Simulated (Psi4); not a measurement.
**CAM-B3LYP/aug-cc-pVTZ run of CO (carbon monoxide)**

Aim: the energy change on altering one bond length of CO (carbon monoxide) at CAM-B3LYP/aug-cc-pVTZ, from 2 runs. 

The results are computed with Psi4 1.11.

2 further runs of the same task are left out: 2 set aside as unsound or not needed.

**The experiment to reproduce.**

From NIST CCCBDB, for the gas: dipole moment 0.11 D.

How close the calculation comes is told below.

### Step 1. The structure to begin with

CO has 2 atoms, charge 0, and is taken as a singlet. As SMILES, `[C-]#[O+]`. Geometry: relaxed at PBE0-D4/def2-TZVP.

Bond lengths: C1–O2 1.123 Å.

### Step 2. Energy and gradient at CAM-B3LYP/aug-cc-pVTZ

co.xyz

```xyz
2
CO
C      0.479900    -0.155100     0.247200
O     -0.479900     0.155100    -0.247200
```

job.py

```python
import psi4

psi4.set_memory(1600000000)
psi4.set_num_threads(1)
psi4.set_output_file('psi4.out', False)

with open('co.xyz') as f:
    atoms = ''.join(f.readlines()[2:])
m = psi4.geometry('0 1\n' + atoms + 'symmetry c1\nno_reorient\nno_com')

options = {'basis': 'aug-cc-pVTZ', 'reference': 'rks', 'puream': True, 'e_convergence': 1e-09, 'd_convergence': 1e-08, 'scf_type': 'pk', 'dft_radial_points': 99, 'dft_spherical_points': 590}
psi4.set_options(options)

energy_value, wavefunction = psi4.gradient("cam-b3lyp", molecule=m, return_wfn=True)
psi4.oeprop(wavefunction, "LOWDIN_CHARGES", "DIPOLE", "WIBERG_LOWDIN_INDICES", title="CAM-B3LYP")
print('gradient / Eh bohr^-1')
print(energy_value.np.round(6))
print(f'energy = {wavefunction.energy():.10f} Eh')
```

The run is started by

```sh
$ python job.py
```

psi4.out:

```text
[...]
  Running in c1 symmetry.
[...]
  Nuclear repulsion =   22.611783293223226
[...]
  Multiplicity = 1
[...]
  Nalpha       = 7
  Nbeta        = 7
[...]
    Number of basis functions: 92
[...]
   @RKS iter   1:  -113.26430878690086   -6.04932e-01   4.41604e-03 DIIS/ADIIS
[...]
   @RKS iter   9:  -113.31557589314039   -4.02167e-12   4.33082e-09 DIIS
[...]
    Orbital Energies [Eh]
    ---------------------
    Doubly Occupied:
       1A    -19.315405     2A    -10.371310     3A     -1.255927
       4A     -0.656491     5A     -0.554916     6A     -0.554916
       7A     -0.454508
[...]
  @RKS Final Energy:  -113.31557589314039
   => Energetics <=
    Nuclear Repulsion Energy =             22.6117832932232261
    One-Electron Energy =                -198.5117417917326463
    Two-Electron Energy =                  72.7946807625489640
    DFT Exchange-Correlation Energy =     -10.2102981571799276
    Empirical Dispersion Energy =           0.0000000000000000
    VV10 Nonlocal Energy =                  0.0000000000000000
    Total Energy =                       -113.3155758931403909
[...]
  -Total Gradient:
     Atom            X                  Y                   Z
    ------   -----------------  -----------------  -----------------
       1        0.004187645604    -0.001353414947     0.002157086879
       2       -0.004187529395     0.001353377389    -0.002157027019
[...]
 Multipole Moments:
 ------------------------------------------------------------------------------------
     Multipole            Electronic (a.u.)      Nuclear  (a.u.)        Total (a.u.)
 ------------------------------------------------------------------------------------
 L = 1.  Multiply by 2.5417464519 to convert [e a0] to [Debye]
 Dipole X            :          1.7884507           -1.8137591           -0.0253085
 Dipole Y            :         -0.5780135            0.5861930            0.0081795
 Dipole Z            :          0.9212440           -0.9342806           -0.0130366
 Magnitude           :                                                    0.0296205
[...]
```

The script printed:

```text
gradient / Eh bohr^-1
[[ 0.004188 -0.001353  0.002157]
 [-0.004188  0.001353 -0.002157]]
energy = -113.3155758931 Eh
```

Run time: 22 s. Hardware: 1 thread of Intel Xeon Platinum 8259CL at 2.50GHz (Skylake/Cascade Lake), shared host; peak memory 0.73 GiB.

### Step 3. The distorted shape, same level

job.py

```python
import psi4

psi4.set_memory(1600000000)
psi4.set_num_threads(1)
psi4.set_output_file('output.dat', False)

geom = psi4.geometry("""
C      1.247744    -0.403261     0.642722
O     -0.479900     0.155100    -0.247200
symmetry c1
""")

options = {'basis': 'aug-cc-pVTZ', 'puream': True, 'e_convergence': 1e-09, 'd_convergence': 1e-08, 'scf_type': 'pk', 'dft_radial_points': 99, 'dft_spherical_points': 590}
psi4.set_options(options)

energy_value, wavefunction = psi4.gradient("CAM-B3LYP", return_wfn=True)
print('gradient / Eh bohr^-1')
print(energy_value.np.round(6))
print(f'energy = {wavefunction.energy():.10f} Eh')
```

The run is started by

```sh
$ python job.py
```

output.dat:

```text
[...]
  Running in c1 symmetry.
[...]
  Nuclear repulsion =   12.562073412143780
[...]
  Multiplicity = 1
[...]
  Nalpha       = 7
  Nbeta        = 7
[...]
    Number of basis functions: 92
[...]
   @RKS iter   1:  -112.30181881163126   -4.33956e-01   1.15856e-02 ADIIS/DIIS
[...]
   @RKS iter  14:  -112.92606907017274   -6.82121e-12   4.39226e-09 DIIS
[...]
    Orbital Energies [Eh]
    ---------------------
    Doubly Occupied:
       1A    -19.287282     2A    -10.543277     3A     -0.981357
       4A     -0.702633     5A     -0.414531     6A     -0.381378
       7A     -0.381378
[...]
  @RKS Final Energy:  -112.92606907017274
   => Energetics <=
    Nuclear Repulsion Energy =             12.5620734121437803
    One-Electron Energy =                -178.7844729773024994
    Two-Electron Energy =                  63.1907455100055628
    DFT Exchange-Correlation Energy =      -9.8944150150195789
    Empirical Dispersion Energy =           0.0000000000000000
    VV10 Nonlocal Energy =                  0.0000000000000000
    Total Energy =                       -112.9260690701727299
[...]
 Multipole Moments:
 ------------------------------------------------------------------------------------
     Multipole            Electronic (a.u.)      Nuclear  (a.u.)        Total (a.u.)
 ------------------------------------------------------------------------------------
 L = 1.  Multiply by 2.5417464519 to convert [e a0] to [Debye]
 Dipole X            :         -0.0000000           -0.0000000           -0.0000000
 Dipole Y            :         -0.0000000            0.0000000           -0.0000000
 Dipole Z            :          1.1930206           -0.0041646            1.1888560
 Magnitude           :                                                    1.1888560
[...]
  -Total Gradient:
     Atom            X                  Y                   Z
    ------   -----------------  -----------------  -----------------
       1       -0.000000000000     0.000000000000     0.184110544266
       2       -0.000000000000     0.000000000000    -0.184109807744
[...]
```

The script printed:

```text
gradient / Eh bohr^-1
[[-0.        0.        0.184111]
 [-0.        0.       -0.18411 ]]
energy = -112.9260690702 Eh
```

Run time: 24 s. Hardware: 1 thread of Intel Xeon Platinum 8259CL at 2.50GHz (Skylake/Cascade Lake), shared host; peak memory 0.71 GiB.

### Step 4. Summary of results

At CAM-B3LYP/aug-cc-pVTZ:

| quantity | value |
| --- | --- |
| first shape: total energy | -113.31558 Eh |
| first shape: dipole moment | 0.08 D |
| first shape: HOMO energy | -12.37 eV |
| first shape: LUMO energy | 0.35 eV |
| first shape: HOMO–LUMO gap | 12.71 eV |
| first shape: largest force on an atom | 0.252 eV/Å |
| distorted shape: total energy | -112.92607 Eh |
| distorted shape: dipole moment | 3.02 D |
| distorted shape: HOMO energy | -10.38 eV |
| distorted shape: LUMO energy | -4.36 eV |
| distorted shape: HOMO–LUMO gap | 6.01 eV |
| distorted shape: largest force on an atom | 9.467 eV/Å |
| energy change with the C1–O2 bond stretched from 1.123 to 2.022 Å | 10.599 eV |

In words: With the C1–O2 bond stretched from 1.123 to 2.022 Å the energy rises by 10.60 eV (1023 kJ/mol). The first shape isn't relaxed at this level, so the change isn't measured from a minimum. A restricted reference can't describe the breaking bond well at this length. The largest force (first shape) is 0.25 eV/Å: the shape isn't a stationary point for this species at this level. The measured dipole moment is 0.11 D (NIST CCCBDB); the computed value is 0.03 D (32 %) too low.
